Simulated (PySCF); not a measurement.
# C2H: levels of theory, part 3 of 4

The task, for C2H: compare levels of theory; the runs are relaxation, vibrations and intensities and energy.

PySCF 2.14.0; relaxation, b3lyp, def2-tzvpp, and further levels as typed in the inputs. The steps go on from the part before.

### Step 6. Energy: energy, HF, def2-tzvpp

It takes the final geometry of step 2.

File run.py:

```python
from pyscf import gto, scf
mol = gto.M(atom="mol.xyz", basis="def2-tzvpp", charge=1, spin=2, verbose=4)
mf = scf.UHF(mol).run(conv_tol=1e-9)
for i in range(6):  # look for a lower solution of the same spin
    mo, _, ok, _ = mf.stability(return_status=True)
    if ok: break
    mf.kernel(mf.make_rdm1(mo, mf.mo_occ))
print(f"converged SCF energy = {mf.e_tot:.10f}, stable: {ok}")
```

On the command line:

```sh
> python run.py
```

What it wrote:

```text
[INPUT] num. atoms = 3
[INPUT] num. electrons = 12
[INPUT] charge = 1
[INPUT] spin (= nelec alpha-beta = 2S) = 2
[INPUT] symmetry False subgroup None
[INPUT] Mole.unit = angstrom
[INPUT] Symbol           X                Y                Z      unit          X                Y                Z       unit  Magmom
[INPUT]  1 H      0.000001710000   0.000004350000  -1.085320560000 AA    0.000003231432   0.000008220309  -2.050958615760 Bohr   0.0
[INPUT]  2 C     -0.000000150000  -0.000000790000  -0.001928630000 AA   -0.000000283459  -0.000001492884  -0.003644582496 Bohr   0.0
[INPUT]  3 C     -0.000001720000  -0.000003670000   1.247236810000 AA   -0.000003250329  -0.000006935295   2.356935983376 Bohr   0.0

nuclear repulsion = 19.5423488150754
number of shells = 28
number of NR pGTOs = 108
number of NR cGTOs = 76
basis = def2-tzvpp
ecp = {}

******** <class 'pyscf.scf.uhf.UHF'> ********
method = UHF
initial guess = minao
damping factor = 0
level_shift factor = 0
DIIS = <class 'pyscf.scf.diis.CDIIS'>
diis_start_cycle = 1
diis_space = 8
diis_damp = 0
SCF conv_tol = 1e-09
SCF conv_tol_grad = None
SCF max_cycles = 50
direct_scf = True
direct_scf_tol = 1e-13
number electrons alpha = 7  beta = 5
Set gradient conv threshold to 3.16228e-05
init E= -76.1973334038622
[... the frontier-level lines of each cycle are left out ...]


cycle= 1 E= -75.6676342810425  delta_E= 0.53  |g|= 0.387  |ddm|= 0.962
cycle= 2 E= -75.7799671079728  delta_E= -0.112  |g|= 0.112  |ddm|= 0.562
cycle= 3 E= -75.7866388669538  delta_E= -0.00667  |g|= 0.0326  |ddm|= 0.151
cycle= 4 E= -75.7881253241282  delta_E= -0.00149  |g|= 0.0157  |ddm|= 0.0642
cycle= 5 E= -75.7884357328619  delta_E= -0.00031  |g|= 0.007  |ddm|= 0.0239
cycle= 6 E= -75.7885349224101  delta_E= -9.92e-05  |g|= 0.00195  |ddm|= 0.0191
cycle= 7 E= -75.7885408441618  delta_E= -5.92e-06  |g|= 0.000412  |ddm|= 0.00503
cycle= 8 E= -75.7885411156522  delta_E= -2.71e-07  |g|= 0.000142  |ddm|= 0.00156
cycle= 9 E= -75.7885411473971  delta_E= -3.17e-08  |g|= 2.44e-05  |ddm|= 0.000555
cycle= 10 E= -75.7885411482127  delta_E= -8.16e-10  |g|= 5.43e-06  |ddm|= 0.000131
Extra cycle  E= -75.7885411482463  delta_E= -3.35e-11  |g|= 2.73e-06  |ddm|= 1.65e-05
converged SCF energy = -75.7885411482463  <S^2> = 2.0133682  2S+1 = 3.008899
uhf_internal: lowest eigs of H = [-0.05312941 -0.0531248   0.36390799]
<class 'pyscf.scf.uhf.UHF'> wavefunction has an internal instability

******** <class 'pyscf.scf.uhf.UHF'> ********
method = UHF
initial guess = minao
damping factor = 0
level_shift factor = 0
DIIS = <class 'pyscf.scf.diis.CDIIS'>
diis_start_cycle = 1
diis_space = 8
diis_damp = 0
SCF conv_tol = 1e-09
SCF conv_tol_grad = None
SCF max_cycles = 50
direct_scf = True
direct_scf_tol = 1e-13
number electrons alpha = 7  beta = 5
Set gradient conv threshold to 3.16228e-05
init E= -75.7533341104847
cycle= 1 E= -75.7816062418824  delta_E= -0.0283  |g|= 0.0725  |ddm|= 0.243
cycle= 2 E= -75.7880285103886  delta_E= -0.00642  |g|= 0.038  |ddm|= 0.0814
cycle= 3 E= -75.7904860063608  delta_E= -0.00246  |g|= 0.0237  |ddm|= 0.058
cycle= 4 E= -75.7920004065688  delta_E= -0.00151  |g|= 0.00848  |ddm|= 0.0636
cycle= 5 E= -75.7922546551503  delta_E= -0.000254  |g|= 0.00398  |ddm|= 0.0283
cycle= 6 E= -75.7923117686392  delta_E= -5.71e-05  |g|= 0.0026  |ddm|= 0.0112
cycle= 7 E= -75.7923569536209  delta_E= -4.52e-05  |g|= 0.00208  |ddm|= 0.01
cycle= 8 E= -75.7923886254467  delta_E= -3.17e-05  |g|= 0.00195  |ddm|= 0.0073
cycle= 9 E= -75.7924417826896  delta_E= -5.32e-05  |g|= 0.00177  |ddm|= 0.0129
cycle= 10 E= -75.7925450375149  delta_E= -0.000103  |g|= 0.00136  |ddm|= 0.0307
cycle= 11 E= -75.7926095147927  delta_E= -6.45e-05  |g|= 0.000954  |ddm|= 0.0306
cycle= 12 E= -75.7926196402362  delta_E= -1.01e-05  |g|= 0.000664  |ddm|= 0.00821
cycle= 13 E= -75.7926292117005  delta_E= -9.57e-06  |g|= 0.00036  |ddm|= 0.0177
cycle= 14 E= -75.7926293908622  delta_E= -1.79e-07  |g|= 0.000133  |ddm|= 0.000891
cycle= 15 E= -75.7926294571801  delta_E= -6.63e-08  |g|= 5.42e-05  |ddm|= 0.00103
cycle= 16 E= -75.7926294644065  delta_E= -7.23e-09  |g|= 3.43e-05  |ddm|= 0.000111
cycle= 17 E= -75.7926294674753  delta_E= -3.07e-09  |g|= 1.6e-05  |ddm|= 0.000261
cycle= 18 E= -75.7926294691161  delta_E= -1.64e-09  |g|= 9.25e-06  |ddm|= 0.000181
cycle= 19 E= -75.7926294693463  delta_E= -2.3e-10  |g|= 3.69e-06  |ddm|= 3.71e-05
Extra cycle  E= -75.7926294693745  delta_E= -2.82e-11  |g|= 2.85e-06  |ddm|= 4.27e-06
converged SCF energy = -75.7926294693745  <S^2> = 2.167224  2S+1 = 3.1094848
uhf_internal: lowest eigs of H = [-1.51199423e-06  3.93977779e-02  2.98539886e-01]
<class 'pyscf.scf.uhf.UHF'> wavefunction is stable in the internal stability analysis
converged SCF energy = -75.7926294694, stable: True
```

It took 2.8 s on 2 threads of Intel Xeon Platinum 8488C (Sapphire Rapids), shared host.

### Step 7. Energy: energy, lda,vwn, def2-tzvpp

It takes the final geometry of step 2.

run.py: that of step 6 with these lines changed.

```diff
@@ -1,4 +1,4 @@
-from pyscf import gto, scf
+from pyscf import gto, dft
 mol = gto.M(atom="mol.xyz", basis="def2-tzvpp", charge=1, spin=2, verbose=4)
-mf = scf.UHF(mol).run(conv_tol=1e-9)
+mf = dft.UKS(mol, xc="lda,vwn").density_fit().run(conv_tol=1e-9)
 for i in range(6):  # look for a lower solution of the same spin
```

On the command line:

```sh
> python run.py
```

What it wrote:

```text
[INPUT] num. atoms = 3
[INPUT] num. electrons = 12
[INPUT] charge = 1
[INPUT] spin (= nelec alpha-beta = 2S) = 2
[INPUT] symmetry False subgroup None
[INPUT] Mole.unit = angstrom
[INPUT] Symbol           X                Y                Z      unit          X                Y                Z       unit  Magmom
[INPUT]  1 H      0.000001710000   0.000004350000  -1.085320560000 AA    0.000003231432   0.000008220309  -2.050958615760 Bohr   0.0
[INPUT]  2 C     -0.000000150000  -0.000000790000  -0.001928630000 AA   -0.000000283459  -0.000001492884  -0.003644582496 Bohr   0.0
[INPUT]  3 C     -0.000001720000  -0.000003670000   1.247236810000 AA   -0.000003250329  -0.000006935295   2.356935983376 Bohr   0.0

nuclear repulsion = 19.5423488150754
number of shells = 28
number of NR pGTOs = 108
number of NR cGTOs = 76
basis = def2-tzvpp
ecp = {}

******** <class 'pyscf.df.df_jk.DFUKS'> ********
method = DFUKS
initial guess = minao
damping factor = 0
level_shift factor = 0
DIIS = <class 'pyscf.scf.diis.CDIIS'>
diis_start_cycle = 1
diis_space = 8
diis_damp = 0
SCF conv_tol = 1e-09
SCF conv_tol_grad = None
SCF max_cycles = 50
direct_scf = False
number electrons alpha = 7  beta = 5
XC library pyscf.dft.libxc version 7.0.0
    S. Lehtola, C. Steigemann, M. J.T. Oliveira, and M. A.L. Marques.,  SoftwareX 7, 1–5 (2018)
XC functionals = lda,vwn
    P. A. M. Dirac.,  Math. Proc. Cambridge Philos. Soc. 26, 376 (1930)
    F. Bloch.,  Z. Phys. 57, 545 (1929)
    S. H. Vosko, L. Wilk, and M. Nusair.,  Can. J. Phys. 58, 1200 (1980)
radial grids:
    Treutler-Ahlrichs [JCP 102, 346 (1995); DOI:10.1063/1.469408] (M4) radial grids

becke partition: Becke, JCP 88, 2547 (1988); DOI:10.1063/1.454033
pruning grids: <function nwchem_prune at 0x7bd333175b20>
grids dens level: 3
symmetrized grids: False
atomic radii adjust function: <function treutler_atomic_radii_adjust at 0x7bd333176840>
small_rho_cutoff = 0
Set gradient conv threshold to 3.16228e-05
tot grids = 38048
init E= -75.9858952667482
[... the frontier-level lines of each cycle are left out ...]



cycle= 1 E= -75.4364061883828  delta_E= 0.549  |g|= 0.227  |ddm|= 1.13
cycle= 2 E= -75.2092276113743  delta_E= 0.227  |g|= 0.599  |ddm|= 0.876
cycle= 3 E= -75.4496273847322  delta_E= -0.24  |g|= 0.197  |ddm|= 0.81
cycle= 4 E= -75.4691225317302  delta_E= -0.0195  |g|= 0.0558  |ddm|= 0.0895
cycle= 5 E= -75.4710292884657  delta_E= -0.00191  |g|= 0.0165  |ddm|= 0.0637
cycle= 6 E= -75.471177834284  delta_E= -0.000149  |g|= 0.00442  |ddm|= 0.0104
cycle= 7 E= -75.4711897565586  delta_E= -1.19e-05  |g|= 0.00118  |ddm|= 0.00334
cycle= 8 E= -75.4711908516933  delta_E= -1.1e-06  |g|= 0.000194  |ddm|= 0.00114
cycle= 9 E= -75.4711909036409  delta_E= -5.19e-08  |g|= 7.92e-05  |ddm|= 0.000322
cycle= 10 E= -75.4711909105097  delta_E= -6.87e-09  |g|= 1.05e-05  |ddm|= 0.000114
cycle= 11 E= -75.4711909106  delta_E= -9.02e-11  |g|= 6.5e-07  |ddm|= 1.24e-05
Extra cycle  E= -75.4711909105998  delta_E= 1.71e-13  |g|= 1.14e-06  |ddm|= 1.26e-06
converged SCF energy = -75.4711909105998  <S^2> = 2.0133676  2S+1 = 3.0088985
uhf_internal: lowest eigs of H = [3.95001494e-08 5.29071145e-02 3.50854259e-01]
<class 'pyscf.df.df_jk.DFUKS'> wavefunction is stable in the internal stability analysis
converged SCF energy = -75.4711909106, stable: True
```

Run time: 3.9 s. Hardware: 2 threads of Intel Xeon Platinum 8488C (Sapphire Rapids), shared host.

### Step 8. Energy: energy, pbe, def2-tzvpp

It takes the final geometry of step 2.

run.py: that of step 7 with these lines changed.

```diff
@@ -2,3 +2,3 @@
 mol = gto.M(atom="mol.xyz", basis="def2-tzvpp", charge=1, spin=2, verbose=4)
-mf = dft.UKS(mol, xc="lda,vwn").density_fit().run(conv_tol=1e-9)
+mf = dft.UKS(mol, xc="pbe").density_fit().run(conv_tol=1e-9)
 for i in range(6):  # look for a lower solution of the same spin
```

On the command line:

```sh
> python run.py
```

What it wrote:

```text
[INPUT] num. atoms = 3
[INPUT] num. electrons = 12
[INPUT] charge = 1
[INPUT] spin (= nelec alpha-beta = 2S) = 2
[INPUT] symmetry False subgroup None
[INPUT] Mole.unit = angstrom
[INPUT] Symbol           X                Y                Z      unit          X                Y                Z       unit  Magmom
[INPUT]  1 H      0.000001710000   0.000004350000  -1.085320560000 AA    0.000003231432   0.000008220309  -2.050958615760 Bohr   0.0
[INPUT]  2 C     -0.000000150000  -0.000000790000  -0.001928630000 AA   -0.000000283459  -0.000001492884  -0.003644582496 Bohr   0.0
[INPUT]  3 C     -0.000001720000  -0.000003670000   1.247236810000 AA   -0.000003250329  -0.000006935295   2.356935983376 Bohr   0.0

nuclear repulsion = 19.5423488150754
number of shells = 28
number of NR pGTOs = 108
number of NR cGTOs = 76
basis = def2-tzvpp
ecp = {}

******** <class 'pyscf.df.df_jk.DFUKS'> ********
method = DFUKS
initial guess = minao
damping factor = 0
level_shift factor = 0
DIIS = <class 'pyscf.scf.diis.CDIIS'>
diis_start_cycle = 1
diis_space = 8
diis_damp = 0
SCF conv_tol = 1e-09
SCF conv_tol_grad = None
SCF max_cycles = 50
direct_scf = False
number electrons alpha = 7  beta = 5
XC library pyscf.dft.libxc version 7.0.0
    S. Lehtola, C. Steigemann, M. J.T. Oliveira, and M. A.L. Marques.,  SoftwareX 7, 1–5 (2018)
XC functionals = pbe
    J. P. Perdew, K. Burke, and M. Ernzerhof.,  Phys. Rev. Lett. 77, 3865 (1996)
    J. P. Perdew, K. Burke, and M. Ernzerhof.,  Phys. Rev. Lett. 78, 1396 (1997)
    J. P. Perdew, K. Burke, and M. Ernzerhof.,  Phys. Rev. Lett. 77, 3865 (1996)
    J. P. Perdew, K. Burke, and M. Ernzerhof.,  Phys. Rev. Lett. 78, 1396 (1997)
radial grids:
    Treutler-Ahlrichs [JCP 102, 346 (1995); DOI:10.1063/1.469408] (M4) radial grids

becke partition: Becke, JCP 88, 2547 (1988); DOI:10.1063/1.454033
pruning grids: <function nwchem_prune at 0x7b7400f79b20>
grids dens level: 3
symmetrized grids: False
atomic radii adjust function: <function treutler_atomic_radii_adjust at 0x7b7400f7a840>
small_rho_cutoff = 0
Set gradient conv threshold to 3.16228e-05
tot grids = 38048
init E= -76.6224752491718
[... the frontier-level lines of each cycle are left out ...]



cycle= 1 E= -76.0760591693073  delta_E= 0.546  |g|= 0.218  |ddm|= 1.09
cycle= 2 E= -76.0148934655752  delta_E= 0.0612  |g|= 0.411  |ddm|= 0.479
cycle= 3 E= -76.100652381629  delta_E= -0.0858  |g|= 0.133  |ddm|=  0.3
cycle= 4 E= -76.1099665254192  delta_E= -0.00931  |g|= 0.014  |ddm|= 0.0817
cycle= 5 E= -76.1101036232396  delta_E= -0.000137  |g|= 0.00474  |ddm|= 0.0156
cycle= 6 E= -76.1101291301777  delta_E= -2.55e-05  |g|= 0.00147  |ddm|= 0.00599
cycle= 7 E= -76.1101358486996  delta_E= -6.72e-06  |g|= 0.000345  |ddm|= 0.00419
cycle= 8 E= -76.1101361941133  delta_E= -3.45e-07  |g|= 7.21e-05  |ddm|= 0.00115
cycle= 9 E= -76.1101361983431  delta_E= -4.23e-09  |g|= 1.31e-05  |ddm|= 8.9e-05
cycle= 10 E= -76.110136198512  delta_E= -1.69e-10  |g|= 2.24e-06  |ddm|= 1.99e-05
Extra cycle  E= -76.1101361985121  delta_E= -9.95e-14  |g|= 4.06e-06  |ddm|= 6.5e-06
converged SCF energy = -76.1101361985121  <S^2> = 2.0146598  2S+1 = 3.0097573
uhf_internal: lowest eigs of H = [1.48672495e-05 5.48920443e-02 3.02111592e-01]
<class 'pyscf.df.df_jk.DFUKS'> wavefunction is stable in the internal stability analysis
converged SCF energy = -76.1101361985, stable: True
```

Wall time 5.8 s (2 threads of Intel Xeon Platinum 8488C (Sapphire Rapids), shared host).

### Step 9. Energy: energy, r2scan, def2-tzvpp

It takes the final geometry of step 2.

run.py: that of step 8 with these lines changed.

```diff
@@ -2,3 +2,3 @@
 mol = gto.M(atom="mol.xyz", basis="def2-tzvpp", charge=1, spin=2, verbose=4)
-mf = dft.UKS(mol, xc="pbe").density_fit().run(conv_tol=1e-9)
+mf = dft.UKS(mol, xc="r2scan").density_fit().run(conv_tol=1e-9)
 for i in range(6):  # look for a lower solution of the same spin
```

On the command line:

```sh
> python run.py
```

What it wrote:

```text
[INPUT] num. atoms = 3
[INPUT] num. electrons = 12
[INPUT] charge = 1
[INPUT] spin (= nelec alpha-beta = 2S) = 2
[INPUT] symmetry False subgroup None
[INPUT] Mole.unit = angstrom
[INPUT] Symbol           X                Y                Z      unit          X                Y                Z       unit  Magmom
[INPUT]  1 H      0.000001710000   0.000004350000  -1.085320560000 AA    0.000003231432   0.000008220309  -2.050958615760 Bohr   0.0
[INPUT]  2 C     -0.000000150000  -0.000000790000  -0.001928630000 AA   -0.000000283459  -0.000001492884  -0.003644582496 Bohr   0.0
[INPUT]  3 C     -0.000001720000  -0.000003670000   1.247236810000 AA   -0.000003250329  -0.000006935295   2.356935983376 Bohr   0.0

nuclear repulsion = 19.5423488150754
number of shells = 28
number of NR pGTOs = 108
number of NR cGTOs = 76
basis = def2-tzvpp
ecp = {}

******** <class 'pyscf.df.df_jk.DFUKS'> ********
method = DFUKS
initial guess = minao
damping factor = 0
level_shift factor = 0
DIIS = <class 'pyscf.scf.diis.CDIIS'>
diis_start_cycle = 1
diis_space = 8
diis_damp = 0
SCF conv_tol = 1e-09
SCF conv_tol_grad = None
SCF max_cycles = 50
direct_scf = False
number electrons alpha = 7  beta = 5
XC library pyscf.dft.libxc version 7.0.0
    S. Lehtola, C. Steigemann, M. J.T. Oliveira, and M. A.L. Marques.,  SoftwareX 7, 1–5 (2018)
XC functionals = r2scan
    J. W. Furness, A. D. Kaplan, J. Ning, J. P. Perdew, and J. Sun.,  J. Phys. Chem. Lett. 11, 8208-8215 (2020)
    J. W. Furness, A. D. Kaplan, J. Ning, J. P. Perdew, and J. Sun.,  J. Phys. Chem. Lett. 11, 9248-9248 (2020)
    J. W. Furness, A. D. Kaplan, J. Ning, J. P. Perdew, and J. Sun.,  J. Phys. Chem. Lett. 11, 8208-8215 (2020)
    J. W. Furness, A. D. Kaplan, J. Ning, J. P. Perdew, and J. Sun.,  J. Phys. Chem. Lett. 11, 9248-9248 (2020)
radial grids:
    Treutler-Ahlrichs [JCP 102, 346 (1995); DOI:10.1063/1.469408] (M4) radial grids

becke partition: Becke, JCP 88, 2547 (1988); DOI:10.1063/1.454033
pruning grids: <function nwchem_prune at 0x7dbd1bf65b20>
grids dens level: 3
symmetrized grids: False
atomic radii adjust function: <function treutler_atomic_radii_adjust at 0x7dbd1bf66840>
small_rho_cutoff = 0
Set gradient conv threshold to 3.16228e-05
tot grids = 38048
init E= -76.6661967654066
[... the frontier-level lines of each cycle are left out ...]



cycle= 1 E= -76.1357848208788  delta_E= 0.53  |g|= 0.218  |ddm|= 1.03
cycle= 2 E= -76.115492718301  delta_E= 0.0203  |g|= 0.316  |ddm|= 0.417
cycle= 3 E= -76.1637540796371  delta_E= -0.0483  |g|= 0.132  |ddm|= 0.252
cycle= 4 E= -76.1732535150917  delta_E= -0.0095  |g|= 0.0159  |ddm|= 0.0816
cycle= 5 E= -76.173557091571  delta_E= -0.000304  |g|= 0.00671  |ddm|= 0.0198
cycle= 6 E= -76.1736646765705  delta_E= -0.000108  |g|= 0.00379  |ddm|= 0.0119
cycle= 7 E= -76.173726181621  delta_E= -6.15e-05  |g|= 0.000888  |ddm|= 0.0146
cycle= 8 E= -76.173729133221  delta_E= -2.95e-06  |g|= 0.00012  |ddm|= 0.00375
cycle= 9 E= -76.1737291546879  delta_E= -2.15e-08  |g|= 3.33e-05  |ddm|= 0.000297
cycle= 10 E= -76.1737291558563  delta_E= -1.17e-09  |g|= 8.93e-06  |ddm|= 5.65e-05
cycle= 11 E= -76.1737291561208  delta_E= -2.65e-10  |g|= 6.29e-06  |ddm|= 2.61e-05
Extra cycle  E= -76.1737291563204  delta_E= -2e-10  |g|= 7.26e-06  |ddm|= 2.17e-05
converged SCF energy = -76.1737291563204  <S^2> = 2.0366088  2S+1 = 3.0243074
uhf_internal: lowest eigs of H = [0.00072551 0.08680218 0.23883972]
<class 'pyscf.df.df_jk.DFUKS'> wavefunction is stable in the internal stability analysis
converged SCF energy = -76.1737291563, stable: True
```

It took 12 s on 2 threads of Intel Xeon Platinum 8488C (Sapphire Rapids), shared host.

(Part 3 of 4 ends here.)
